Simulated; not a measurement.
# [NH4]+ (ammonium) at 6 levels

We compute a comparison of 6 runs (B3LYP/3-21G, CAM-B3LYP/3-21G, PBE/3-21G, UPBE0/6-31G, CCSDT/3-21G, CCSD/3-21G) of [NH4]+ (ammonium). 

The results are computed with an electronic-structure code.

2 further runs of the same task are left out: 1 that didn't finish, 1 set aside as unsound or not needed.

**What is known from experiment.**

The rotational data for the gas-phase ion belong to the deuterated isotopologue $\mathrm{NH_3D^+}$, a prolate symmetric top. Its ground-state constant is $B_0 = 131412.1315 \pm 0.013$ MHz ($1\sigma$), from millimetre-wave action spectroscopy of ions in a 4 K trap, fitted together with earlier ro-vibrational data [2]. The $J_K = 1_0$–$0_0$ frequency, equal to $2B_0 - 4D_J$, is $262817 \pm 6$ MHz ($3\sigma$), derived from infrared laser spectra, in a discharge, of the isotopologue's $\nu_4$ band, which is an N–H stretch and not the bend that carries this label in $\mathrm{NH_4^+}$ [1]. Zero-point motion places $B_0$ slightly below the equilibrium constant.

The vibrational values come from infrared spectra of ions in ices. The $\nu_4$ bend lies near 1450 cm$^{-1}$ in unphotolysed HNCO/NH$_3$ ice warmed to 120 K [4], near 1475 cm$^{-1}$ in photolysed H$_2$O/CO$_2$/NH$_3$/O$_2$ ices at 160 K [4], and near 1490 cm$^{-1}$ in ion-irradiated H$_2$O:NH$_3$:CO ice at 13 K [3]. Differences in matrix, counterion and temperature may explain the spread. A broad feature at 3000 cm$^{-1}$ in the HNCO/NH$_3$ ice is assigned to $\nu_1$, following earlier literature, and blends with overtones and combinations [4]. That stretch is infrared-inactive in the free tetrahedral ion, so the feature is a doubtful measure of its frequency.

Sources

[1] "Improved determination of the 1(0)-0(0) rotational frequency of NH3D+ from the high resolution spectrum of the v4 infrared band" (2013, arXiv:1306.3792)
[2] "Laboratory rotational ground state transitions of NH$_3$D$^+$ and CF$^+$" (2016, arXiv:1607.02369)
[3] "Radiolysis of ammonia-containing ices by energetic, heavy and highly charged ions inside dense astrophysical environments" (2009, arXiv:0910.3595)
[4] "Origin of the 6.85 micron band near young stellar objects: The ammonium ion (NH4+) revisited" (2002, arXiv:astro-ph/0212230)

This is context; the session makes no direct comparison.

## Step 1: The system as given

[NH4]+: 5 atoms, total charge +1, spin state singlet. SMILES: `[NH4+]`. The H2–N1 distance was set to 2.059 Å, away from the relaxed value. At this shape a bond of the SMILES string is far longer than usual.

Bond lengths: N1–H3 1.029 Å, N1–H4 1.030 Å, N1–H5 1.030 Å. Angles: H3–N1–H4 109.5°, H3–N1–H5 109.4°, H4–N1–H5 109.5°.

## Step 2: The energy at B3LYP/3-21G (run 1)

The input, run.yaml:

```yaml
crystal:
  periodic: [false, false, false]
  atoms:
    - {symbol: "N", position_ang: [-0.455732, 0.450841, -0.805708]}
    - {symbol: H, position_ang: [0.455870, -0.450720, 0.805650]}
    - {symbol: H, position_ang: [-1.433712, 0.668331, -0.569148]}
    - {symbol: H, position_ang: [-0.431732, -0.186559, -1.613918]}
    - {symbol: H, position_ang: [0.042068, 1.321271, -1.039668]}
basis:
  gaussian:
    orbitals: 3-21G.json
total_charge: 1
magnetization:
  spin_polarized: false
hamiltonian:
  xc: {name: B3LYP}
accuracy: high
```

The basis set 3-21G is read from a file made from the Basis Set Exchange's data (not shown).

The run is started by

```bash
$ dft run run.yaml --threads 1 --pin off --max-ram 2610MiB --events-out events.jsonl --progress --plain --runs-dir runs
```

Standard output:

```text
Warning: RAYON_NUM_THREADS=1 ignored (pool sized by the plan → 1); use --threads N
Functional definition: B3LYP
  name "B3LYP"
  parameter a0 = 0.2
  parameter ax = 0.72
  parameter ac = 0.81
  exchange = (1 - a0 - ax)*slater_x + ax*b88_x + a0*exact_x
  correlation = (1 - ac)*vwn_rpa_c + ac*lyp_c
333 factors; integrals over basis functions are off by at most 1.7e-8 eV
mean field evaluation 1: about -1519.8401 eV, gradient 8.7e1 eV
mean field evaluation 2: about -1489.7055 eV, gradient 1.1e2 eV
mean field evaluation 4: about -1534.8138 eV, gradient 1.5e1 eV
mean field evaluation 8: about -1535.5734 eV, gradient 3.4e-2 eV
mean field evaluation 16: about -1535.5591 eV, gradient 8.3e-7 eV
mean field -1535.55905557 eV, -56.4307544527 hartree, gradient 5.1e-9 eV, S^2 0.000000; 0 other end points of the search recorded, 0 dependent functions left out
reference -1535.55907967 eV, -56.4307553385 hartree; 5, 5 occupied and 12, 12 virtual orbitals, 333 factors
Total energy: -1535.55907967 eV, -56.4307553385 hartree
```

Wall time 0.34 s (1 thread of Intel Xeon 6975P-C (Granite Rapids), shared host).

## Step 3: A single-point energy at CAM-B3LYP/3-21G (run 2)

The input, job.yaml:

```yaml
crystal:
  periodic: [false, false, false]
  atoms:
    - {symbol: N, position_ang: [-0.455732, 0.450841, -0.805708]}
    - {symbol: H, position_ang: [0.455870, -0.450720, 0.805650]}
    - {symbol: H, position_ang: [-1.433712, 0.668331, -0.569148]}
    - {symbol: H, position_ang: [-0.431732, -0.186559, -1.613918]}
    - {symbol: H, position_ang: [0.042068, 1.321271, -1.039668]}
basis:
  gaussian:
    orbitals: 3-21G.json
accuracy: high
magnetization:
  spin_polarized: false
  initial_magnetization: 0
total_charge: 1
hamiltonian:
  xc: {name: CAM-B3LYP}
```

The basis set 3-21G is read from a file made from the Basis Set Exchange's data (not shown).

The run is started by

```bash
$ dft run job.yaml --threads 1 --pin off --max-ram 2610MiB --events-out events.jsonl --progress --plain --runs-dir runs
```

Standard output:

```text
Warning: RAYON_NUM_THREADS=1 ignored (pool sized by the plan → 1); use --threads N
Functional definition: CAM-B3LYP
  name "CAM-B3LYP"
  parameter alpha = 0.19
  parameter beta = 0.46
  parameter omega = 0.33/bohr
  parameter ac = 0.81
  exchange = (1 - alpha - beta)*b88_x + beta*b88_x_sr(omega) + alpha*exact_x + beta*exact_x_lr(omega)
  correlation = (1 - ac)*vwn5_c + ac*lyp_c
333 factors; integrals over basis functions are off by at most 1.7e-8 eV
144 factors; integrals over basis functions are off by at most 8.4e-10 eV
mean field evaluation 1: about -1521.8692 eV, gradient 7.9e1 eV
mean field evaluation 2: about -1504.9890 eV, gradient 9.7e1 eV
mean field evaluation 4: about -1534.4783 eV, gradient 2.4e0 eV
mean field evaluation 8: about -1534.4758 eV, gradient 1.8e-1 eV
mean field evaluation 16: about -1534.4758 eV, gradient 1.2e-6 eV
mean field -1534.47584034 eV, -56.3909470275 hartree, gradient 2.9e-9 eV, S^2 0.000000; 0 other end points of the search recorded, 0 dependent functions left out
reference -1534.47585201 eV, -56.3909474564 hartree; 5, 5 occupied and 12, 12 virtual orbitals, 333 factors
Total energy: -1534.47585201 eV, -56.3909474564 hartree
```

Wall time 0.38 s (1 thread of Intel Xeon 6975P-C (Granite Rapids), shared host).

Runs 3 to 5 aren't shown in full; the table further down has their settings and results.

## Step 4: The energy at CCSD/3-21G (run 6)

The input, in.yaml:

```yaml
crystal:
  periodic: [false, false, false]
  atoms:
    - {symbol: N, position_ang: [-0.455732, 0.450841, -0.805708]}
    - {symbol: H, position_ang: [0.455870, -0.450720, 0.805650]}
    - {symbol: H, position_ang: [-1.433712, 0.668331, -0.569148]}
    - {symbol: H, position_ang: [-0.431732, -0.186559, -1.613918]}
    - {symbol: H, position_ang: [0.042068, 1.321271, -1.039668]}
basis:
  gaussian:
    orbitals: 3-21G.json
scf:
  omitted_lower_state_checks: [cluster_reference, increment]
total_charge: 1
accuracy: high
correlation:
  method: ccsd
  frozen_orbitals: {H: 0, "N": 1}
```

The basis set 3-21G is read from a file made from the Basis Set Exchange's data (not shown).

The run is started by

```bash
$ dft run in.yaml --threads 1 --pin off --max-ram 2610MiB --events-out events.jsonl --progress --plain --runs-dir runs
```

Standard output, shortened:

```text
Warning: RAYON_NUM_THREADS=1 ignored (pool sized by the plan → 1); use --threads N
Functional definition: HF
  name "HF"
[...]
333 factors; integrals over basis functions are off by at most 1.7e-8 eV
[...]
mean field -1524.89233908 eV, -56.0387598521 hartree, gradient 1.5e-8 eV, S^2 0.000000; 0 other end points of the search recorded, 0 dependent functions left out; unrestricted orbitals would lower it
1 core orbitals not correlated: weight in the atoms' cores, before any rotation towards them, 1.000 or more for the frozen orbitals, at most 0.000 for the correlated occupied ones
reference -1524.89233908 eV, -56.0387598521 hartree; 4, 4 occupied and 12, 12 virtual orbitals, 333 factors
second order -3.90820845 eV of doubles, -0.00000000 eV of singles
cycle   1  -4.04913185 eV  change   -1.4e-1 eV  update   1.0e-1
[...]
cycle  22  -4.57361317 eV  change   3.0e-10 eV  update  5.0e-11
Total energy: -1529.46595225 eV, -56.2068370360 hartree
Checks for a lower state left out: cluster_reference, increment
```

It took 0.08 s on 1 thread of Intel Xeon 6975P-C (Granite Rapids), shared host.

## Step 5: Overview of the runs

| run | level | frozen core orbitals | energy (Eh) | wall time |
| --- | --- | --- | --- | --- |
| 1 | B3LYP/3-21G | – | -56.430755 | 0.34 s |
| 2 | CAM-B3LYP/3-21G | – | -56.390947 | 0.38 s |
| 3 | PBE/3-21G | – | -56.362516 | 0.28 s |
| 4 | UPBE0/6-31G | – | -56.648869 | 0.82 s |
| 5 | CCSDT/3-21G | 1 | -56.212071 | 0.2 s |
| 6 | CCSD/3-21G | 1 | -56.206837 | 0.08 s |

## Step 6: Results

| quantity | value |
| --- | --- |
| run 6: total energy | -56.20684 Eh |
| run 6: correlation energy (1 core orbital frozen) | -168.1 mEh |
| run 6: T1 diagnostic | 0.047 |

**Reading.** Totals of different functionals can't be ranked against each other. In run 6 the T1 diagnostic is large, so a single reference may not serve. In runs 5, 6 the log says that unrestricted orbitals would lower the reference, so the values rest on an unstable closed-shell determinant (other closed-shell runs at this shape may share the fault). Spin contamination of the reference: run 4 ⟨S²⟩ = 0.25. All runs together took 2.1 s, the longest 0.82 s.
